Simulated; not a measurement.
With the unnamed program at the PBE level (PAW), CuCl in the zinc blende structure (F-43m) relaxes to a = 5.424 Å. Cu has 4 nearest neighbours from 2.35 Å (tetrahedral); Cl has 4 nearest neighbours from 2.35 Å (tetrahedral). Its formation energy from the elements is -0.38 eV/atom, with no fitted shifts.

The Kohn–Sham gap is 0.53 eV (direct). The valence maximum lies at Γ and the conduction minimum at Γ. Electrons at the band edge weigh 0.22 mₑ (isotropic).

An equation-of-state fit gives a bulk modulus of 48.7 GPa.

Measured, for comparison: gap (eV) 3.39 [0 K or low temperature; 2 K; as given in arXiv:1206.3780] against 0.53; a (Å) 5.409 [0 K or low temperature; extrapolated to low temperature; as given in arXiv:1206.3780] against 5.424; B₀ (GPa) 38.1 [temperature not stated; as given in Abhijith M. Gopakumar, M. K. Gupta, R. Mittal et al., Physical Chemistry Chemical Physics (2017), arXiv:1612.07068] against 48.7. The calculation is for a static lattice.

The cell was relaxed with PBE under the symmetry of its start. No spin polarisation was allowed. The references are the lowest solids computed at this level, not always the standard phases (solids in place of the gases).

Potentials: the later of the program's two PAW sets.
